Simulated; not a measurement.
With LDA (plane waves, PAW), TiAl in the L1₀ or tetragonal B2 structure (P4/mmm) relaxes to a = 2.765 Å, c = 4.004 Å. Al has 12 nearest neighbours from 2.76 Å (cuboctahedral); Ti has 12 nearest neighbours from 2.76 Å (cuboctahedral). Against the elements it lies at -0.41 eV/atom, with no fitted shifts.

Electronic character: metallic (no gap).

An equation-of-state fit gives a bulk modulus of 1270 kbar. The relaxed-ion elastic constants in GPa are C11 = 212, C12 = 69.8, C13 = 100, C33 = 180, C44 = 125, C66 = 37.6. The elastic constants imply a Debye temperature near 556 K. The highest mode at Γ lies at 318 cm⁻¹.

Measured, for comparison: c (Å) 4.077 [temperature not stated; as given in Rajendra R. Zope, Y. Mishin, Physical review. B, Condensed matter (2003), arXiv:cond-mat/0306298] against 4.004; ΔH_f (eV/atom) -0.38 [temperature not stated; as given in Rajendra R. Zope, Y. Mishin, Physical review. B, Condensed matter (2003), arXiv:cond-mat/0306298] against -0.41. The calculation is for a static lattice.

The LDA relaxation kept the symmetry of its start; of distortions, only those at the zone centre were tested. The run is not spin-polarised. As this level gives no gap, shear constants depend on the k-mesh and smearing (Fermi–Dirac, 0.1 eV here). As this level gives no gap, phonon frequencies hold no LO–TO term and depend on the k-mesh and smearing (Fermi–Dirac, 0.1 eV here). Axis ratios of metals converge slowly with the k-mesh, so a and c are less sure than the volume. The references are the lowest solids computed at this level, not always the standard phases.

Potentials: the later of the program's two PAW sets.
